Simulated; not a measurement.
# CH3+ (singlet): correlated methods under varied settings at scale of all distances = 1.000

What do other methods and options give for CH3+ (singlet) at this geometry, and how long do they take?

Method: the settings change from run to run; program: unnamed code, Gaussian basis.

13 further runs of the same task are left out: 1 for a mislabelled method, 9 that didn't finish, 3 set aside as unsound or not needed.

### 1 The geometry

The geometry derives from a PBE0/def2-TZVP stationary point (not a proven minimum). All distances are scaled together.

4 atoms, charge 1, spin multiplicity 1.

Atoms are counted from 1 here; the program's logs count them from 0.

Bond lengths: C1–H2 1.093 Å, C1–H3 1.093 Å, C1–H4 1.093 Å. Angles: H2–C1–H3 120.0°, H2–C1–H4 120.0°, H3–C1–H4 120.0°.

### 2 CCSD(T) on UHF/aug-cc-pVDZ

File in.yaml:

```yaml
crystal:
  periodic: [false, false, false]
  atoms:
    - {symbol: C, position_ang: [0.000000, 0.000000, 0.000000]}
    - {symbol: H, position_ang: [1.093152, 0.013897, -0.000233]}
    - {symbol: H, position_ang: [-0.558612, 0.939744, -0.002802]}
    - {symbol: H, position_ang: [-0.534540, -0.953642, 0.003036]}
basis:
  gaussian: {orbitals: aug-cc-pVDZ}
total_charge: 1
magnetization: {spin_polarized: true, initial_magnetization: 0}
correlation: {method: ccsd_t, electrons: valence}
accuracy: high
scf: {lower_state_search: off}
output: {forces: true}
```

Run with:

```bash
> dft run in.yaml --threads 1 --pin off --events-out ev --progress --plain --max-ram 2393MiB
```

Log (excerpt; [...] marks lines left out):

```text
Functional definition: HF
  name "HF"
  cite "Fock, Z. Phys. 61, 126 (1930) doi:10.1007/BF01340294"
  parent pbe
[...]
938 factors; integrals over basis functions are off by at most 3.1e-9 eV
[...]
mean field -1067.67741164 eV, -39.2364211800 hartree, gradient 1.2e-8 eV, S^2 0.000000; 0 other end points of the search recorded, 0 dependent functions left out
1 core orbitals not correlated: weight in the atoms' cores, before any rotation towards them, 1.000 or more for the frozen orbitals, at most 0.000 for the correlated occupied ones
reference -1067.67741164 eV, -39.2364211800 hartree; 3, 3 occupied and 46, 46 virtual orbitals, 938 factors
second order -2.95819212 eV of doubles, -0.00000000 eV of singles
cycle   1  -3.44191273 eV  change   -4.8e-1 eV  update   4.0e-2
[...]
cycle  17  -3.60125470 eV  change  -1.9e-10 eV  update  3.4e-10
perturbative correction -0.05537667 eV, -0.0020350550 hartree
[...]
Total energy: -1071.33404300 eV, -39.3707999040 hartree
Atom 0 at     0.000000     0.000000     0.000000 Å, force    -0.000002    -0.000000     0.000000 eV/Å
Atom 1 at     1.093152     0.013897    -0.000233 Å, force     0.361171     0.004592    -0.000077 eV/Å
Atom 2 at    -0.558612     0.939744    -0.002802 Å, force    -0.184561     0.310483    -0.000926 eV/Å
Atom 3 at    -0.534540    -0.953642     0.003036 Å, force    -0.176608    -0.315075     0.001003 eV/Å
Dipole moment:    -0.000000    -0.000000     0.000000 e Å
Checks for a lower state left out: starts, cluster_reference, orbital_swaps, neighbouring_geometries, increment
```

It took 8 s on 1 thread of Arm Neoverse V1, shared host; peak memory 0.31 GiB.

From the report: ⟨S²⟩ of the determinant 0.000 (pure singlet: 0.00); correlation -3.6566 eV; T1 0.004; largest double amplitude 0.06.

### 3 CCSD(T) on RHF/6-31++G**

File in.yaml:

```yaml
crystal:
  periodic: [false, false, false]
  atoms:
    - {symbol: C, position_ang: [0.000000, 0.000000, 0.000000]}
    - {symbol: H, position_ang: [1.093152, 0.013897, -0.000233]}
    - {symbol: H, position_ang: [-0.558612, 0.939744, -0.002802]}
    - {symbol: H, position_ang: [-0.534540, -0.953642, 0.003036]}
basis:
  gaussian: {orbitals: "6-31++G**", fitting: {mean_field: def2-universal-jkfit}}
total_charge: 1
magnetization: {spin_polarized: false}
correlation: {method: ccsd_t, electrons: outside_noble_gas, diis_vectors: 4}
output: {forces: true}
```

Launched as before.

Log (excerpt; [...] marks lines left out):

```text
Functional definition: HF
  name "HF"
  cite "Fock, Z. Phys. 61, 126 (1930) doi:10.1007/BF01340294"
  parent pbe
[...]
129 factors; integrals over basis functions are off by at most 2.2e-1 eV
[...]
mean field -1067.68451925 eV, -39.2366823800 hartree, gradient 6.7e-6 eV, S^2 0.000000; 0 other end points of the search recorded, 0 dependent functions left out
1 core orbitals not correlated: weight in the atoms' cores, before any rotation towards them, 1.000 or more for the frozen orbitals, at most 0.000 for the correlated occupied ones
reference -1067.68451925 eV, -39.2366823800 hartree; 3, 3 occupied and 33, 33 virtual orbitals, 129 factors
second order -3.00852765 eV of doubles, -0.00000000 eV of singles
cycle   1  -3.45998845 eV  change   -4.5e-1 eV  update   3.7e-2
[...]
cycle   9  -3.60374026 eV  change    2.4e-6 eV  update   5.8e-7
perturbative correction -0.05340276 eV, -0.0019625152 hartree
[...]
Total energy: -1071.34166227 eV, -39.3710799070 hartree
Atom 0 at     0.000000     0.000000     0.000000 Å, force    -0.000002    -0.000000     0.000000 eV/Å
Atom 1 at     1.093152     0.013897    -0.000233 Å, force    -0.180072    -0.002289     0.000038 eV/Å
Atom 2 at    -0.558612     0.939744    -0.002802 Å, force     0.092020    -0.154804     0.000462 eV/Å
Atom 3 at    -0.534540    -0.953642     0.003036 Å, force     0.088054     0.157093    -0.000500 eV/Å
Dipole moment:    -0.000000    -0.000000     0.000000 e Å
```

Run time: 0.3 s. Hardware: 1 thread of Arm Neoverse V1, shared host.

From the report: correlation -3.6571 eV; T1 0.004; largest double amplitude 0.06.

### 4 BCCD(T) on RHF/cc-pVDZ

in.yaml, as its differences from that of step 3:

```diff
@@ -8,6 +8,7 @@
 basis:
-  gaussian: {orbitals: "6-31++G**", fitting: {mean_field: def2-universal-jkfit}}
+  gaussian: {orbitals: cc-pVDZ}
 total_charge: 1
 magnetization: {spin_polarized: false}
-correlation: {method: ccsd_t, electrons: outside_noble_gas, diis_vectors: 4}
+correlation: {method: bccd_t, electrons: outside_noble_gas}
+accuracy: high
 output: {forces: true}
```

Launched as before.

Log (excerpt; [...] marks lines left out):

```text
Functional definition: HF
  name "HF"
  cite "Fock, Z. Phys. 61, 126 (1930) doi:10.1007/BF01340294"
  parent pbe
[...]
602 factors; integrals over basis functions are off by at most 3.0e-9 eV
[...]
mean field -1067.65841250 eV, -39.2357229745 hartree, gradient 1.5e-8 eV, S^2 0.000000; 0 other end points of the search recorded, 0 dependent functions left out
1 core orbitals not correlated: weight in the atoms' cores, before any rotation towards them, 1.000 or more for the frozen orbitals, at most 0.000 for the correlated occupied ones
reference -1067.65841250 eV, -39.2357229745 hartree; 3, 3 occupied and 25, 25 virtual orbitals, 602 factors
second order -2.88424246 eV of doubles, -0.00000000 eV of singles
cycle   1  -3.37189928 eV  change   -4.9e-1 eV  update   4.0e-2
[...]
cycle  16  -3.52852619 eV  change   1.7e-10 eV  update  7.1e-10
perturbative correction -0.05093673 eV, -0.0018718902 hartree
[...]
Total energy: -1071.23787542 eV, -39.3672658106 hartree
Atom 0 at     0.000000     0.000000     0.000000 Å, force    -0.000003    -0.000000     0.000000 eV/Å
Atom 1 at     1.093152     0.013897    -0.000233 Å, force     0.426657     0.005424    -0.000091 eV/Å
Atom 2 at    -0.558612     0.939744    -0.002802 Å, force    -0.218025     0.366780    -0.001094 eV/Å
Atom 3 at    -0.534540    -0.953642     0.003036 Å, force    -0.208630    -0.372204     0.001185 eV/Å
Dipole moment:    -0.000000    -0.000000     0.000000 e Å
```

Wall time 0.93 s (1 thread of Arm Neoverse V1, shared host).

From the report: correlation -3.5795 eV; largest double amplitude 0.06.

### 5 CCSDT(Q)/B on UHF/cc-pVDZ

in.yaml, as its differences from that of step 4:

```diff
@@ -10,5 +10,5 @@
 total_charge: 1
-magnetization: {spin_polarized: false}
-correlation: {method: bccd_t, electrons: outside_noble_gas}
-accuracy: high
+magnetization: {spin_polarized: true, initial_magnetization: 0}
+correlation: {method: ccsdt_q_b, electrons: outside_noble_gas}
+scf: {lower_state_search: light}
 output: {forces: true}
```

Launched as before.

Log (excerpt; [...] marks lines left out):

```text
Functional definition: HF
  name "HF"
  cite "Fock, Z. Phys. 61, 126 (1930) doi:10.1007/BF01340294"
  parent pbe
[...]
512 factors; integrals over basis functions are off by at most 2.0e-7 eV
[...]
mean field -1067.65841247 eV, -39.2357229735 hartree, gradient 6.3e-7 eV, S^2 0.000000; 1 other end points of the search recorded, 0 dependent functions left out
1 core orbitals not correlated: weight in the atoms' cores, before any rotation towards them, 1.000 or more for the frozen orbitals, at most 0.000 for the correlated occupied ones
reference -1067.65841247 eV, -39.2357229735 hartree; 3, 3 occupied and 25, 25 virtual orbitals, 512 factors
second order -2.88424246 eV of doubles, -0.00000000 eV of singles
cycle   1  -3.36992113 eV  change   -4.9e-1 eV  update   4.2e-2
[...]
cycle  10  -3.58900777 eV  change   -6.5e-7 eV  update   4.9e-7
perturbative correction -0.00154375 eV, -0.0000567319 hartree
[...]
Total energy: -1071.24896400 eV, -39.3676733083 hartree
Atom 0 at     0.000000     0.000000     0.000000 Å, force    -0.000002    -0.000000     0.000000 eV/Å
Atom 1 at     1.093152     0.013897    -0.000233 Å, force     0.434719     0.005527    -0.000093 eV/Å
Atom 2 at    -0.558612     0.939744    -0.002802 Å, force    -0.222145     0.373710    -0.001114 eV/Å
Atom 3 at    -0.534540    -0.953642     0.003036 Å, force    -0.212572    -0.379236     0.001207 eV/Å
Dipole moment:    -0.000000     0.000000     0.000000 e Å
```

It took 17 s on 1 thread of Arm Neoverse V1, shared host; peak memory 0.35 GiB.

From the report: ⟨S²⟩ of the determinant 0.000 (pure singlet: 0.00); correlation -3.5906 eV; T1 0.004; largest double amplitude 0.06.

### 6 CCSDT(Q)/B on UHF/def2-SVP

in.yaml, as its differences from that of step 5:

```diff
@@ -8,7 +8,6 @@
 basis:
-  gaussian: {orbitals: cc-pVDZ}
+  gaussian: {orbitals: def2-SVP, fitting: {mean_field: def2-universal-jkfit}}
 total_charge: 1
 magnetization: {spin_polarized: true, initial_magnetization: 0}
-correlation: {method: ccsdt_q_b, electrons: outside_noble_gas}
-scf: {lower_state_search: light}
+correlation: {method: ccsdt_q_b, electrons: all}
 output: {forces: true}
```

The command is unchanged.

Log (excerpt; [...] marks lines left out):

```text
Functional definition: HF
  name "HF"
  cite "Fock, Z. Phys. 61, 126 (1930) doi:10.1007/BF01340294"
  parent pbe
[...]
129 factors; integrals over basis functions are off by at most 2.6e-1 eV
[...]
mean field -1066.74061151 eV, -39.2019944101 hartree, gradient 4.4e-6 eV, S^2 0.000000; 0 other end points of the search recorded, 0 dependent functions left out
reference -1066.74061151 eV, -39.2019944101 hartree; 4, 4 occupied and 25, 25 virtual orbitals, 129 factors
second order -2.98506180 eV of doubles, -0.00000000 eV of singles
cycle   1  -3.45755450 eV  change   -4.7e-1 eV  update   4.1e-2
[...]
cycle  10  -3.67202107 eV  change   -2.6e-7 eV  update   5.0e-7
perturbative correction -0.00134455 eV, -0.0000494114 hartree
[...]
Total energy: -1070.41397713 eV, -39.3369881069 hartree
Atom 0 at     0.000000     0.000000     0.000000 Å, force    -0.000003    -0.000000     0.000000 eV/Å
Atom 1 at     1.093152     0.013897    -0.000233 Å, force     0.245358     0.003119    -0.000052 eV/Å
Atom 2 at    -0.558612     0.939744    -0.002802 Å, force    -0.125379     0.210923    -0.000629 eV/Å
Atom 3 at    -0.534540    -0.953642     0.003036 Å, force    -0.119976    -0.214042     0.000681 eV/Å
Dipole moment:    -0.000000    -0.000000     0.000000 e Å
```

It took 35 s on 1 thread of Arm Neoverse V1, shared host; peak memory 0.5 GiB.

From the report: ⟨S²⟩ of the determinant 0.000 (pure singlet: 0.00); correlation -3.6734 eV; T1 0.004; largest double amplitude 0.06.

### 7 All runs side by side

Where basis and cores are those of an earlier FCI/cc-pVDZ run (-1071.2493 eV), and the state is the same kind, the miss against it is given.

```tsv
level	correlated	functions	energy (eV)	from FCI (meV)	time
CCSD(T) on UHF/aug-cc-pVDZ	valence	50	-1071.3340		8 s
CCSD(T) on RHF/6-31++G**	outside noble gas	37	-1071.3417		0.3 s
BCCD(T) on RHF/cc-pVDZ	outside noble gas	29	-1071.2379	11.4	0.93 s
CCSDT(Q)/B on UHF/cc-pVDZ	outside noble gas	29	-1071.2490	0.3	17 s
CCSDT(Q)/B on UHF/def2-SVP	all	29	-1070.4140		35 s
```

### 8 Outcome

```
quantity                             value
    runs                                 5
quickest   CCSD(T) on RHF/6-31++G**, 0.3 s
 slowest  CCSDT(Q)/B on UHF/def2-SVP, 35 s
```

What this shows: Total energies in different bases, with other cores or another treatment of relativity can't be set against each other. CCSDT(Q)/B on UHF/def2-SVP took 117 times as long as CCSD(T) on RHF/6-31++G**; the jobs differ in more than the method. Among the correlated runs with a miss given, it spans +0 to +11 meV.
